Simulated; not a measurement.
**C₃H₃F (SMILES FC1=CC1): one structure at several levels**

The atoms stand at a structure displaced at random from a GFN2-xTB minimum. How far do the functionals agree with CCSD(T) there?

Method: single points in def2-TZVPP; program: unnamed code, Gaussian basis.

Correlated methods freeze the cores.

### Step 1. Starting geometry

7 atoms, charge 0, spin multiplicity 1.

Atoms are counted from 1 here; the program's logs count them from 0.

Bond lengths: F1–C2 1.347 Å, C2–C3 1.185 Å, C2–C4 1.490 Å, C3–C4 1.512 Å, C4–H6 1.181 Å, C4–H7 0.943 Å. Angles: F1–C2–C3 162.6°, F1–C2–C4 129.6°, C3–C2–C4 67.8°, C2–C3–C4 65.7°, C2–C4–C3 46.5°, C2–C4–H6 122.6°, C2–C4–H7 118.9°, C3–C4–H6 129.0°, C3–C4–H7 94.7°, H6–C4–H7 118.5°.

Coordinates:

```xyz
7

F    -1.5264   -1.2329    0.8129
C    -0.4208   -0.6835    0.2739
C     0.6377   -0.5465   -0.2402
C    -0.1225    0.7438   -0.0302
H     1.8872   -1.1348   -0.6431
H     0.0144    1.5583    0.8136
H    -0.0627    1.0156   -0.9311
```

### Step 2. CCSD(T)/def2-TZVPP

Input file run/in.yaml:

```yaml
crystal:
  periodic: [false, false, false]
  atoms:
    - {symbol: F, position_ang: [-1.526400, -1.232900, 0.812900]}
    - {symbol: C, position_ang: [-0.420800, -0.683500, 0.273900]}
    - {symbol: C, position_ang: [0.637700, -0.546500, -0.240200]}
    - {symbol: C, position_ang: [-0.122500, 0.743800, -0.030200]}
    - {symbol: H, position_ang: [1.887200, -1.134800, -0.643100]}
    - {symbol: H, position_ang: [0.014400, 1.558300, 0.813600]}
    - {symbol: H, position_ang: [-0.062700, 1.015600, -0.931100]}
basis:
  gaussian: {orbitals: def2-TZVPP}
correlation: {method: ccsd_t}
output: {forces: true}
```

No record of the launch command was kept for these runs.

Log:

```text
Functional definition: HF
  name "HF"
  cite "Fock, Z. Phys. 61, 126 (1930) doi:10.1007/BF01340294"
  parent pbe
  exchange = exact_x
  correlation = 0
1021 factors; integrals over basis functions are off by at most 8.5e-4 eV
mean field evaluation 1: about -5837.8138 eV, gradient 3.2e1 eV
mean field evaluation 2: about -5837.8227 eV, gradient 3.2e1 eV
mean field evaluation 4: about -5840.3160 eV, gradient 3.3e0 eV
mean field evaluation 8: about -5840.3579 eV, gradient 4.6e-4 eV
mean field evaluation 16: about -5840.3498 eV, gradient 2.8e-1 eV
mean field -5840.35787503 eV, -214.6291931705 hartree, gradient 3.1e-6 eV, S^2 0.000000; 0 other end points of the search recorded, 0 dependent functions left out
4 core orbitals not correlated: weight in the atoms' cores, before any rotation towards them, 1.000 or more for the frozen orbitals, at most 0.000 for the correlated occupied ones
reference -5840.35787503 eV, -214.6291931705 hartree; 11, 11 occupied and 151, 151 virtual orbitals, 1021 factors
second order -19.85731828 eV of doubles, -0.00000000 eV of singles
cycle   1  -19.73540714 eV  change    1.2e-1 eV  update   9.7e-2
cycle   2  -20.21914248 eV  change   -4.8e-1 eV  update   3.2e-2
cycle   3  -20.34569088 eV  change   -1.3e-1 eV  update   1.6e-2
cycle   4  -20.33707955 eV  change    8.6e-3 eV  update   3.9e-3
cycle   5  -20.33716515 eV  change   -8.6e-5 eV  update   1.6e-3
cycle   6  -20.33837299 eV  change   -1.2e-3 eV  update   5.1e-4
cycle   7  -20.33827520 eV  change    9.8e-5 eV  update   1.9e-4
cycle   8  -20.33818033 eV  change    9.5e-5 eV  update   7.8e-5
cycle   9  -20.33819037 eV  change   -1.0e-5 eV  update   3.2e-5
cycle  10  -20.33819913 eV  change   -8.8e-6 eV  update   1.2e-5
cycle  11  -20.33818684 eV  change    1.2e-5 eV  update   5.1e-6
perturbative correction -0.88456831 eV, -0.0325072858 hartree
the calculation of the forces begins
working
Total energy: -5861.58063018 eV, -215.4091150370 hartree
Atom 0 at    -1.526400    -1.232900     0.812900 Å, force     1.341480    -0.450804    -0.705931 eV/Å
Atom 1 at    -0.420800    -0.683500     0.273900 Å, force   -10.783126     0.289243     4.236799 eV/Å
Atom 2 at     0.637700    -0.546500    -0.240200 Å, force    14.276194    -3.271079    -3.755724 eV/Å
Atom 3 at    -0.122500     0.743800    -0.030200 Å, force     0.669871    -0.169913     7.238529 eV/Å
Atom 4 at     1.887200    -1.134800    -0.643100 Å, force    -4.208144     2.008923     1.445265 eV/Å
Atom 5 at     0.014400     1.558300     0.813600 Å, force     0.315192    -1.944700    -1.557226 eV/Å
Atom 6 at    -0.062700     1.015600    -0.931100 Å, force    -1.611467     3.538331    -6.901711 eV/Å
Dipole moment:     0.265918     0.040368    -0.115253 e Å
```

It took 87 s on 4 threads, shared host; peak memory 2.7 GiB.

### Step 3. PBE0-D4/def2-TZVPP

run/in.yaml, as its differences from that of step 2:

```diff
@@ -12,3 +12,3 @@
   gaussian: {orbitals: def2-TZVPP}
-correlation: {method: ccsd_t}
-output: {forces: true}
+hamiltonian: {xc: pbe0, dispersion: d4}
+output: {forces: true, orbitals: {seedname: orbitals}}
```

The log in run was not kept; the run's report gives a total energy of -5866.478087 eV.

It took 1.1 s on 4 threads, shared host; peak memory 0.27 GiB.

### Step 4. wB97M-V/def2-TZVPP

run/in.yaml, as its differences from that of step 3:

```diff
@@ -12,3 +12,3 @@
   gaussian: {orbitals: def2-TZVPP}
-hamiltonian: {xc: pbe0, dispersion: d4}
-output: {forces: true, orbitals: {seedname: orbitals}}
+hamiltonian: {xc: {name: wB97M-V}}
+output: {forces: true}
```

Log:

```text
Functional definition: wB97M-V
  name "wB97M-V"
  cite "Mardirossian & Head-Gordon, J. Chem. Phys. 144, 214110 (2016) doi:10.1063/1.4952647"
  cite "Becke, J. Chem. Phys. 107, 8554 (1997) doi:10.1063/1.475007"
  cite "Vydrov & Van Voorhis, J. Chem. Phys. 133, 244103 (2010) doi:10.1063/1.3521275"
  # Of w^i u^j: cxij and so on, Table III.
  parameter omega = 0.3/bohr
  parameter cx = 0.15
  parameter cx01 = 1.007
  parameter cx10 = 0.259
  parameter css00 = 0.443
  parameter css04 = -1.437
  parameter css10 = -4.535
  parameter css20 = -3.390
  parameter css43 = 4.278
  parameter cos00 = 1.000
  parameter cos10 = 1.358
  parameter cos20 = 2.924
  parameter cos21 = -8.812
  parameter cos60 = -1.390
  parameter cos61 = 9.142
  parameter b = 6.0
  parameter c = 0.01
  gx(w, u) = 1 - cx + cx01*u + cx10*w
  gss(w, u) = css00 + css04*u^4 + css10*w + css20*w^2 + css43*w^4*u^3
  gos(w, u) = cos00 + cos10*w + (cos20 + cos21*u)*w^2 + (cos60 + cos61*u)*w^6
  exchange = spin_sum(e_x_unif_sr(omega)*gx(b97_w, b97_u_x)) + cx*exact_x_sr(omega) + exact_x_lr(omega)
  correlation = spin_sum(e_c_pw_mod_same_spin*gss(b97_w, b97_u_same))
      + integral(e_c_pw_mod_opposite_spin*gos(b97_w_opposite, b97_u_opposite)) + vv10(b, c)
873 factors; their error is unknown
207 factors; integrals over basis functions are off by at most 1.5e-5 eV
mean field evaluation 1: about -5866.5722 eV, gradient 4.4e1 eV
mean field evaluation 2: about -5868.3057 eV, gradient 3.3e1 eV
mean field evaluation 4: about -5870.7700 eV, gradient 2.6e0 eV
mean field evaluation 8: about -5870.7851 eV, gradient 4.6e-2 eV
mean field evaluation 16: about -5870.7851 eV, gradient 1.3e-4 eV
mean field -5870.78509079 eV, -215.7473727256 hartree, gradient 5.0e-5 eV, S^2 0.000000; 0 other end points of the search recorded, 0 dependent functions left out
the calculation of the forces begins
reference -5870.78512864 eV, -215.7473741165 hartree; 15, 15 occupied and 151, 151 virtual orbitals, 873 factors
Total energy: -5870.78512864 eV, -215.7473741165 hartree
Atom 0 at    -1.526400    -1.232900     0.812900 Å, force     1.429152    -0.386368    -0.716626 eV/Å
Atom 1 at    -0.420800    -0.683500     0.273900 Å, force    -9.869816     0.482596     3.710399 eV/Å
Atom 2 at     0.637700    -0.546500    -0.240200 Å, force    13.383807    -3.296937    -3.282522 eV/Å
Atom 3 at    -0.122500     0.743800    -0.030200 Å, force     0.752870    -0.466607     7.172040 eV/Å
Atom 4 at     1.887200    -1.134800    -0.643100 Å, force    -4.396408     2.103896     1.495768 eV/Å
Atom 5 at     0.014400     1.558300     0.813600 Å, force     0.302916    -1.952192    -1.583468 eV/Å
Atom 6 at    -0.062700     1.015600    -0.931100 Å, force    -1.602521     3.515611    -6.795591 eV/Å
Dipole moment:     0.274312     0.025142    -0.116672 e Å
```

Wall time 3.4 s (4 threads, shared host); peak memory 0.36 GiB.

### Step 5. r2SCAN-D4/def2-TZVPP

run/in.yaml, as its differences from that of step 4:

```diff
@@ -12,3 +12,3 @@
   gaussian: {orbitals: def2-TZVPP}
-hamiltonian: {xc: {name: wB97M-V}}
+hamiltonian: {xc: r2scan, dispersion: d4}
 output: {forces: true}
```

The log in run was not kept; the run's report gives a total energy of -5869.816195 eV.

Run time: 1.8 s. Hardware: 4 threads, shared host; peak memory 0.17 GiB.

### Step 6. PBE-D4/def2-TZVPP

run/in.yaml, as its differences from that of step 5:

```diff
@@ -12,3 +12,3 @@
   gaussian: {orbitals: def2-TZVPP}
-hamiltonian: {xc: r2scan, dispersion: d4}
+hamiltonian: {xc: pbe, dispersion: d4}
 output: {forces: true}
```

The log in run was not kept; the run's report gives a total energy of -5866.413819 eV.

Run time: 0.95 s. Hardware: 4 threads, shared host; peak memory 0.15 GiB.

### Step 7. SPW92/def2-TZVPP

run/in.yaml, as its differences from that of step 6:

```diff
@@ -12,3 +12,3 @@
   gaussian: {orbitals: def2-TZVPP}
-hamiltonian: {xc: pbe, dispersion: d4}
+hamiltonian: {xc: lda}
 output: {forces: true}
```

The log in run was not kept; the run's report gives a total energy of -5826.438537 eV.

It took 0.65 s on 4 threads, shared host; peak memory 0.15 GiB.

### Step 8. wB97X-V/def2-TZVPP

run/in.yaml, as its differences from that of step 7:

```diff
@@ -12,3 +12,3 @@
   gaussian: {orbitals: def2-TZVPP}
-hamiltonian: {xc: lda}
+hamiltonian: {xc: {name: wB97X-V}}
 output: {forces: true}
```

Log:

```text
Functional definition: wB97X-V
  name "wB97X-V"
  cite "Mardirossian & Head-Gordon, Phys. Chem. Chem. Phys. 16, 9904 (2014) doi:10.1039/C3CP54374A"
  cite "Becke, J. Chem. Phys. 107, 8554 (1997) doi:10.1063/1.475007"
  cite "Vydrov & Van Voorhis, J. Chem. Phys. 133, 244103 (2010) doi:10.1063/1.3521275"
  parameter omega = 0.3/bohr
  parameter cx = 0.167
  parameter cx1 = 0.603
  parameter cx2 = 1.194
  parameter css0 = 0.556
  parameter css1 = -0.257
  parameter cos0 = 1.219
  parameter cos1 = -1.850
  parameter b = 6.0
  parameter c = 0.01
  exchange = spin_sum(e_x_unif_sr(omega)*poly(b97_u_x, 1 - cx, cx1, cx2)) + cx*exact_x_sr(omega) + exact_x_lr(omega)
  correlation = spin_sum(e_c_pw_same_spin*poly(b97_u_same, css0, css1))
      + integral(e_c_pw_opposite_spin*poly(b97_u_opposite, cos0, cos1)) + vv10(b, c)
873 factors; their error is unknown
207 factors; integrals over basis functions are off by at most 1.5e-5 eV
mean field evaluation 1: about -5867.1996 eV, gradient 4.1e1 eV
mean field evaluation 2: about -5868.9915 eV, gradient 2.9e1 eV
mean field evaluation 4: about -5870.8880 eV, gradient 2.5e0 eV
mean field evaluation 8: about -5870.9021 eV, gradient 4.5e-2 eV
mean field evaluation 16: about -5870.9044 eV, gradient 1.5e-4 eV
mean field -5870.90444390 eV, -215.7517588712 hartree, gradient 5.7e-5 eV, S^2 0.000000; 0 other end points of the search recorded, 0 dependent functions left out
the calculation of the forces begins
reference -5870.90444233 eV, -215.7517588137 hartree; 15, 15 occupied and 151, 151 virtual orbitals, 873 factors
Total energy: -5870.90444233 eV, -215.7517588137 hartree
Atom 0 at    -1.526400    -1.232900     0.812900 Å, force     1.423294    -0.404016    -0.708995 eV/Å
Atom 1 at    -0.420800    -0.683500     0.273900 Å, force   -10.177445     0.520914     3.805933 eV/Å
Atom 2 at     0.637700    -0.546500    -0.240200 Å, force    13.699085    -3.228341    -3.366690 eV/Å
Atom 3 at    -0.122500     0.743800    -0.030200 Å, force     0.834474    -0.713084     7.312693 eV/Å
Atom 4 at     1.887200    -1.134800    -0.643100 Å, force    -4.460842     2.150493     1.510135 eV/Å
Atom 5 at     0.014400     1.558300     0.813600 Å, force     0.318068    -1.923451    -1.543986 eV/Å
Atom 6 at    -0.062700     1.015600    -0.931100 Å, force    -1.636635     3.597484    -7.009090 eV/Å
Dipole moment:     0.280082     0.028042    -0.118279 e Å
```

It took 3.2 s on 4 threads, shared host; peak memory 0.35 GiB.

### Step 9. Side by side

| method | RMS force component (eV/Å) | RMS error against CCSD(T) (eV/Å) | angle to CCSD(T) forces (°) | dipole (D) |
| --- | --- | --- | --- | --- |
| CCSD(T) | 4.934 | reference | reference | 1.41 |
| PBE0-D4 | 4.732 | 0.322 | 3.0 | 1.39 |
| wB97M-V | 4.683 | 0.334 | 2.6 | 1.44 |
| r2SCAN-D4 | 4.685 | 0.298 | 1.9 | 1.25 |
| PBE-D4 | 4.757 | 0.262 | 2.3 | 1.19 |
| SPW92 | 4.710 | 0.415 | 4.2 | 1.35 |
| wB97X-V | 4.795 | 0.270 | 2.7 | 1.47 |

Energy less the free neutral atoms in their ground states at the same level (atoms from separate runs):

Differences are taken before rounding.

| method | rung | energy less atoms (kJ/mol) | from CCSD(T) (kJ/mol) |
| --- | --- | --- | --- |
| SPW92 | LDA | -3101.7 | -629.7 |
| PBE-D4 | GGA | -2706.5 | -234.5 |
| r2SCAN-D4 | meta-GGA | -2587.7 | -115.6 |
| PBE0-D4 | hybrid | -2608.9 | -136.9 |
| wB97X-V | range-separated hybrid | -2563.4 | -91.4 |
| wB97M-V | range-separated hybrid | -2574.6 | -102.6 |
| Hartree-Fock | wavefunction | -1681.7 | +790.3 |
| MP2 | wavefunction | -2557.6 | -85.6 |
| CCSD | wavefunction | -2411.7 | +60.3 |
| CCSD(T) | wavefunction | -2472.0 | 0 |

What each level took, beside its miss in the forces (shared host):

```csv
method,time,RMS force error (eV/Å)
CCSD(T),87 s,0
PBE0-D4,1.1 s,0.322
wB97M-V,3.4 s,0.334
r2SCAN-D4,1.8 s,0.298
PBE-D4,0.95 s,0.262
SPW92,0.65 s,0.415
wB97X-V,3.2 s,0.270
```

### Step 10. What came out

```
                                  quantity                                                                                         value
energy less free atoms, CCSD(T)/def2-TZVPP                                                                                -2472.0 kJ/mol
                       RMS force component                                                          4.683 to 4.934 eV/Å over the methods
                           RMS force error  PBE0-D4 0.322, wB97M-V 0.334, r2SCAN-D4 0.298, PBE-D4 0.262, SPW92 0.415, wB97X-V 0.270 eV/Å
                    HOMO and LUMO, PBE0-D4                                                                            -7.26 and -0.09 eV
                             T1 diagnostic                                                                                         0.012
```

In words: Against CCSD(T) the functionals' energies less atoms differ by -629.7 to -91.4 kJ/mol, PBE-D4 by -234.5 kJ/mol. CCSD(T) in triple zeta still lacks some correlation energy of the bonds, so part of these gaps is its own basis error and they don't rank the functionals. On forces the order runs from PBE-D4 to SPW92. Frozen-core CCSD(T) forces in triple zeta carry basis errors of their own, and this is one geometry, so small gaps rank nothing.
